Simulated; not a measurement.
**V, first-principles data**

V:
```xyz
1
Lattice="-1.4791 1.4791 1.4791 1.4791 -1.4791 1.4791 1.4791 1.4791 -1.4791" Properties=species:S:1:pos:R:3 pbc="T T T"
V      0.0000     0.0000     0.0000
```

Space group Im-3m (No. 229), bcc (W type); conventional cell a = b = c = 2.9583 Å, α = β = γ = 90.00°.

Method: PBEsol (plane waves, PAW). Structure relaxed to zero pressure with the same functional. Other levels are named where they apply.

### Cell and energy

```
Item                 Result
---------------  ----------
Volume per atom    12.94 Å³
Density          6.53 g/cm³
```

### Electronic structure

```
Item                                                                        Value
------------------------------------  -------------------------------------------
Electronic character                                            metallic (no gap)
Density of states at the Fermi level  1.7 states/eV per atom (mean over ±0.08 eV)
```

### Magnetism

```
Property                                          Result
--------------  ----------------------------------------
Magnetic order  non-magnetic (starting moments vanished)
```

### Mechanics

```
Item                                                                           Value
--------------------------------------------  --------------------------------------
Bulk modulus (Birch–Murnaghan fit)                                           197 GPa
Pressure derivative B′                                                           3.8
Elastic constants (relaxed ions, GPa)               C11 = 293, C12 = 150, C44 = 21.6
Mechanical stability                          stable (all eigenvalues of C positive)
Hill bulk and shear moduli                                          197 and 35.8 GPa
Young's modulus                                                              101 GPa
Poisson's ratio                                                                 0.41
Debye temperature from the elastic constants                                   336 K
```

Measured values beside these (the calculation is for a static lattice, so differences also hold thermal and zero-point effects unless the basis says static lattice):

```tsv
quantity	measured	PBEsol	basis and source
a (Å)	3.021	2.958	static lattice; 0 K; static lattice: zero-point anharmonic expansion removed; as given in Daniel Mejia-Rodriguez, S. B. Trickey, Physical review. B. (2018), arXiv:1807.09216
B₀ (GPa)	161	197	static lattice; 0 K; corrected for temperature and zero-point phonon effects; as given in H. Levämäki, M. P. J. Punkkinen, K. Kokko et al., Physical Review B (2014), arXiv:1402.3671
C11 (GPa)	232	293	0 K or low temperature; 0 K; extrapolated to 0 K; zero-point effects included; as given in Rui Wang, Xiaoxiao Ma, Linfeng Zhang et al., Physical Review Materials (2022), arXiv:2209.12322
C12 (GPa)	119	150	0 K or low temperature; 0 K; extrapolated to 0 K; zero-point effects included; as given in Rui Wang, Xiaoxiao Ma, Linfeng Zhang et al., Physical Review Materials (2022), arXiv:2209.12322
C44 (GPa)	46.0	21.6	0 K or low temperature; 0 K; extrapolated to 0 K; zero-point effects included; as given in Rui Wang, Xiaoxiao Ma, Linfeng Zhang et al., Physical Review Materials (2022), arXiv:2209.12322
```

The PBEsol relaxation kept the symmetry of its start. The workflow began spin-polarised and lost its moments. The volume moved by 22 % from the start of the relaxation. As this level gives no gap, shear constants depend on the k-mesh and smearing (Fermi–Dirac, 0.1 eV here). On the denser mesh and wider smearing of the elastic run this cell carries a stress of 0.4 GPa.

Potentials: the earlier of the program's two PAW sets. The files were generated under PBE; for other functionals the program regenerates the frozen cores, and for LDA and PBEsol the local potential too.
